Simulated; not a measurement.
# NaO+ (triplet): from Hartree-Fock to the top rungs at distance O1–Na2 = 3.477 Å, cc-pVDZ

How much of the correlation energy of NaO+ (triplet) does each wave-function method recover here?

Computed with an electronic-structure code, Gaussian basis. Level: cc-pVDZ, core rule «outside noble gas», up to 6 orbitals frozen.

The runs, in order: UHF; CCSD(T) on ROHF; CCSD(T) on UHF; BCCD(T) on ROHF; CISD as a restricted active space (open shells left free, so some higher excitations enter); CCSDT(Q) on ROHF; CCSDT(Q) on UHF; CASSCF and MRCISD+Q, 4 electrons in 4 orbitals; CASSCF and NEVPT2, 4 electrons in 4 orbitals; Full CI.

79 further runs of the same task are left out: 65 for a known fault of the program, 11 that didn't finish, 3 set aside as unsound or not needed. Runs told in other sessions of the task aren't counted.

## Step 1: The system

The geometry derives from a PBE0/def2-TZVP stationary point (not a proven minimum). One bond is set to the value named and the two fragments are kept rigid.

2 atoms, charge 1, spin multiplicity 3.

Atoms are counted from 1 here; the program's logs count them from 0.

No contacts short enough for the rule that draws bonds.

In the tables R marks a restricted open-shell determinant and U an unrestricted one; 'pair' is the active space of 4 electrons in 4 orbitals; energies count from the table's Hartree-Fock row.

## Step 2: UHF

in.yaml reads:

```yaml
crystal:
  periodic: [false, false, false]
  atoms:
    - {symbol: O, position_ang: [0.000000, 0.000000, 0.000000]}
    - {symbol: Na, position_ang: [0.000000, 0.000000, 3.477000]}
basis:
  gaussian: {orbitals: cc-pVDZ}
total_charge: 1
magnetization: {spin_polarized: true, initial_magnetization: 2}
hamiltonian: {xc: hf}
output: {orbitals: {seedname: orbitals}}
```

The run is started by

```console
> dft run in.yaml --threads 1 --pin off --events-out ev --progress --plain --max-ram 2393MiB
```

Output:

```text
Functional definition: HF
  name "HF"
  cite "Fock, Z. Phys. 61, 126 (1930) doi:10.1007/BF01340294"
  parent pbe
  exchange = exact_x
  correlation = 0
294 factors; integrals over basis functions are off by at most 8.4e-4 eV
mean field evaluation 1: about -6433.1951 eV, gradient 2.0e1 eV
mean field evaluation 2: about -6433.1960 eV, gradient 2.0e1 eV
mean field evaluation 4: about -6434.6904 eV, gradient 5.4e-1 eV
mean field evaluation 8: about -6434.6921 eV, gradient 2.3e-4 eV
mean field evaluation 16: about -6434.6055 eV, gradient 2.0e-1 eV
mean field evaluation 32: about -6434.5088 eV, gradient 1.8e-1 eV
mean field -6434.69205346 eV, -236.4705713736 hartree, gradient 1.1e-5 eV, S^2 2.006856; 3 other end points of the search recorded, 0 dependent functions left out
reference -6434.69205346 eV, -236.4705713736 hartree; 10, 8 occupied and 22, 24 virtual orbitals, 294 factors
Total energy: -6434.69205346 eV, -236.4705713736 hartree
```

It took 0.27 s on 1 thread of Intel Xeon at 2.60GHz, shared host.

From the report: ⟨S²⟩ of the determinant 2.007 (pure triplet: 2.00).

## Step 3: CCSD(T) on ROHF

in.yaml reads:

```yaml
crystal:
  periodic: [false, false, false]
  atoms:
    - {symbol: O, position_ang: [0.000000, 0.000000, 0.000000]}
    - {symbol: Na, position_ang: [0.000000, 0.000000, 3.477000]}
basis:
  gaussian: {orbitals: cc-pVDZ}
total_charge: 1
magnetization: {spin_polarized: false, initial_magnetization: 2}
correlation: {method: ccsd_t, electrons: outside_noble_gas}
output: {forces: true}
```

Same command.

Output (excerpt; [...] marks lines left out):

```text
Functional definition: HF
  name "HF"
  cite "Fock, Z. Phys. 61, 126 (1930) doi:10.1007/BF01340294"
  parent pbe
[...]
294 factors; integrals over basis functions are off by at most 8.4e-4 eV
[...]
mean field -6434.55257357 eV, -236.4654455822 hartree, gradient 1.1e-6 eV, S^2 2.000000; 7 other end points of the search recorded, 0 dependent functions left out
[...]
determinant -6434.55257357 eV, -236.4654455822 hartree, with singles and doubles -6437.89206437 eV, -236.5881696058 hartree
determinant -6434.38069732 eV, -236.4591292467 hartree, with singles and doubles -6437.69498963 eV, -236.5809272426 hartree
determinant -6434.55257357 eV, -236.4654455822 hartree, with singles and doubles -6437.91870613 eV, -236.5891486722 hartree
determinant -6434.38069732 eV, -236.4591292467 hartree, with singles and doubles -6437.71486801 eV, -236.5816577594 hartree
6 core orbitals not correlated: weight in the atoms' cores, before any rotation towards them, 1.000 or more for the frozen orbitals, at most 0.000 for the correlated occupied ones
reference -6434.55257357 eV, -236.4654455822 hartree; 4, 2 occupied and 22, 24 virtual orbitals, 294 factors
second order -2.84563730 eV of doubles, -0.09721323 eV of singles
cycle   1  -3.36613245 eV  change    1.1e-7 eV  update   2.5e-6
[...]
cycle   6  -3.36613186 eV  change   -2.3e-8 eV  update   3.2e-8
perturbative correction -0.02538497 eV, -0.0009328805 hartree
[...]
Total energy: -6437.94409040 eV, -236.5900815271 hartree
Atom 0 at     0.000000     0.000000     0.000000 Å, force    -0.000000     0.000000     0.207577 eV/Å
Atom 1 at     0.000000     0.000000     3.477000 Å, force    -0.000000    -0.000000    -0.207577 eV/Å
Dipole moment:     0.000000    -0.000000     1.378315 e Å
```

Wall time 1.4 s (1 thread of Intel Xeon at 2.60GHz, shared host).

From the report: correlation -3.3915 eV; T1 0.016; largest double amplitude 0.05.

## Step 4: CCSD(T) on UHF

in.yaml: that of step 3 with these lines changed.

```diff
@@ -8,3 +8,3 @@
 total_charge: 1
-magnetization: {spin_polarized: false, initial_magnetization: 2}
+magnetization: {spin_polarized: true, initial_magnetization: 2}
 correlation: {method: ccsd_t, electrons: outside_noble_gas}
```

The command is unchanged.

Output (excerpt; [...] marks lines left out):

```text
Functional definition: HF
  name "HF"
  cite "Fock, Z. Phys. 61, 126 (1930) doi:10.1007/BF01340294"
  parent pbe
[...]
294 factors; integrals over basis functions are off by at most 8.4e-4 eV
[...]
mean field -6434.69205346 eV, -236.4705713736 hartree, gradient 2.9e-7 eV, S^2 2.006856; 7 other end points of the search recorded, 0 dependent functions left out
determinant -6434.69205346 eV, -236.4705713736 hartree, with singles and doubles -6437.89765170 eV, -236.5883749362 hartree
determinant -6434.50900056 eV, -236.4638443037 hartree, with singles and doubles -6437.69709536 eV, -236.5810046268 hartree
determinant -6434.69205346 eV, -236.4705713736 hartree, with singles and doubles -6437.92102622 eV, -236.5892339340 hartree
determinant -6434.50900056 eV, -236.4638443037 hartree, with singles and doubles -6437.71709666 eV, -236.5817396610 hartree
6 core orbitals not correlated: weight in the atoms' cores, before any rotation towards them, 1.000 or more for the frozen orbitals, at most 0.000 for the correlated occupied ones
reference -6434.69205346 eV, -236.4705713736 hartree; 4, 2 occupied and 22, 24 virtual orbitals, 294 factors
second order -2.81036083 eV of doubles, -0.00000000 eV of singles
cycle   1  -3.22897236 eV  change    4.1e-7 eV  update   2.9e-6
[...]
cycle   6  -3.22897133 eV  change    2.3e-8 eV  update   3.2e-8
perturbative correction -0.02470860 eV, -0.0009080244 hartree
[...]
Total energy: -6437.94573339 eV, -236.5901419056 hartree
Atom 0 at     0.000000     0.000000     0.000000 Å, force    -0.000000     0.000000     0.207622 eV/Å
Atom 1 at     0.000000     0.000000     3.477000 Å, force     0.000000     0.000000    -0.207622 eV/Å
Dipole moment:     0.000000    -0.000000     1.378298 e Å
```

Run time: 1.3 s. Hardware: 1 thread of Intel Xeon at 2.60GHz, shared host.

From the report: ⟨S²⟩ of the determinant 2.007 (pure triplet: 2.00); correlation -3.2537 eV; T1 0.007; largest double amplitude 0.05.

## Step 5: BCCD(T) on ROHF

in.yaml reads:

```yaml
crystal:
  periodic: [false, false, false]
  atoms:
    - {symbol: O, position_ang: [0.000000, 0.000000, 0.000000]}
    - {symbol: Na, position_ang: [0.000000, 0.000000, 3.477000]}
basis:
  gaussian: {orbitals: cc-pVDZ}
total_charge: 1
magnetization: {spin_polarized: false, initial_magnetization: 2}
correlation: {method: bccd_t, electrons: outside_noble_gas}
```

Launched as before.

Output (excerpt; [...] marks lines left out):

```text
Functional definition: HF
  name "HF"
  cite "Fock, Z. Phys. 61, 126 (1930) doi:10.1007/BF01340294"
  parent pbe
[...]
294 factors; integrals over basis functions are off by at most 8.4e-4 eV
[...]
mean field -6434.55257357 eV, -236.4654455822 hartree, gradient 1.1e-6 eV, S^2 2.000000; 7 other end points of the search recorded, 0 dependent functions left out
[...]
determinant -6434.55257357 eV, -236.4654455822 hartree, with singles and doubles -6437.89206437 eV, -236.5881696058 hartree
determinant -6434.38069732 eV, -236.4591292467 hartree, with singles and doubles -6437.69498963 eV, -236.5809272426 hartree
determinant -6434.55257357 eV, -236.4654455822 hartree, with singles and doubles -6437.91870613 eV, -236.5891486722 hartree
determinant -6434.38069732 eV, -236.4591292467 hartree, with singles and doubles -6437.71486801 eV, -236.5816577594 hartree
6 core orbitals not correlated: weight in the atoms' cores, before any rotation towards them, 1.000 or more for the frozen orbitals, at most 0.000 for the correlated occupied ones
reference -6434.55257357 eV, -236.4654455822 hartree; 4, 2 occupied and 22, 24 virtual orbitals, 294 factors
second order -2.84563730 eV of doubles, -0.09721323 eV of singles
cycle   1  -3.36621647 eV  change   -8.4e-5 eV  update   2.5e-3
[...]
cycle   8  -3.36535676 eV  change    1.7e-6 eV  update   3.8e-6
perturbative correction -0.02622283 eV, -0.0009636712 hartree
Total energy: -6437.94415316 eV, -236.5900838334 hartree
```

Wall time 1.1 s (1 thread of Intel Xeon at 2.60GHz, shared host).

From the report: correlation -3.3916 eV; largest double amplitude 0.05.

## Step 6: CISD as a restricted active space (open shells left free, so some higher excitations enter)

in.yaml: that of step 5 with these lines changed.

```diff
@@ -9,2 +9,2 @@
 magnetization: {spin_polarized: false, initial_magnetization: 2}
-correlation: {method: bccd_t, electrons: outside_noble_gas}
+correlation: {active_space: {ras: {orbitals: [2, 2, 22], electrons: 6, max_holes: 2, max_particles: 2}, fixed_orbitals: true}}
```

Launched as before.

Output:

```text
Functional definition: HF
  name "HF"
  cite "Fock, Z. Phys. 61, 126 (1930) doi:10.1007/BF01340294"
  parent pbe
  exchange = exact_x
  correlation = 0
294 factors; integrals over basis functions are off by at most 8.4e-4 eV
mean field evaluation 1: about -6433.3439 eV, gradient 2.4e1 eV
mean field evaluation 2: about -6433.3443 eV, gradient 2.4e1 eV
mean field evaluation 4: about -6434.5407 eV, gradient 1.4e0 eV
mean field evaluation 8: about -6434.5526 eV, gradient 3.1e-4 eV
mean field evaluation 16: about -6434.3807 eV, gradient 6.1e-5 eV
mean field evaluation 32: about -6434.5108 eV, gradient 3.2e-1 eV
mean field -6434.55257357 eV, -236.4654455822 hartree, gradient 1.1e-6 eV, S^2 2.000000; 7 other end points of the search recorded, 0 dependent functions left out
reference -6434.55257357 eV, -236.4654455822 hartree; 10, 8 occupied and 22, 24 virtual orbitals, 294 factors
state -6437.86634339 eV, -236.5872243769 hartree
Total energy: -6437.86634339 eV, -236.5872243769 hartree
```

Wall time 0.75 s (1 thread of Intel Xeon at 2.60GHz, shared host).

From the report: 5,020 determinants.

## Step 7: CCSDT(Q) on ROHF

in.yaml: that of step 6 with these lines changed.

```diff
@@ -9,2 +9,2 @@
 magnetization: {spin_polarized: false, initial_magnetization: 2}
-correlation: {active_space: {ras: {orbitals: [2, 2, 22], electrons: 6, max_holes: 2, max_particles: 2}, fixed_orbitals: true}}
+correlation: {method: ccsdt_q, electrons: outside_noble_gas}
```

Launched as before.

Output (excerpt; [...] marks lines left out):

```text
Functional definition: HF
  name "HF"
  cite "Fock, Z. Phys. 61, 126 (1930) doi:10.1007/BF01340294"
  parent pbe
[...]
519 factors; integrals over basis functions are off by at most 9.5e-8 eV
[...]
mean field -6434.55257455 eV, -236.4654456181 hartree, gradient 9.4e-6 eV, S^2 2.000000; 9 other end points of the search recorded, 0 dependent functions left out
[...]
determinant -6434.55257455 eV, -236.4654456181 hartree, with singles and doubles -6437.89207192 eV, -236.5881698832 hartree
determinant -6434.38069876 eV, -236.4591292996 hartree, with singles and doubles -6437.69499427 eV, -236.5809274130 hartree
determinant -6434.55257455 eV, -236.4654456181 hartree, with singles and doubles -6437.91871264 eV, -236.5891489115 hartree
determinant -6434.38069876 eV, -236.4591292996 hartree, with singles and doubles -6437.71487187 eV, -236.5816579015 hartree
6 core orbitals not correlated: weight in the atoms' cores, before any rotation towards them, 1.000 or more for the frozen orbitals, at most 0.000 for the correlated occupied ones
reference -6434.55257455 eV, -236.4654456181 hartree; 4, 2 occupied and 22, 24 virtual orbitals, 519 factors
second order -2.84564748 eV of doubles, -0.09721294 eV of singles
cycle   1  -3.28117395 eV  change   -3.4e-1 eV  update   3.0e-2
[...]
cycle  19  -3.39583787 eV  change    2.9e-8 eV  update   6.7e-7
perturbative correction -0.00186667 eV, -0.0000685987 hartree
Total energy: -6437.95027908 eV, -236.5903089567 hartree
```

Wall time 3.6 s (1 thread of Intel Xeon at 2.60GHz, shared host).

From the report: correlation -3.3977 eV; T1 0.016; largest double amplitude 0.05.

[end of part 1 of 2]
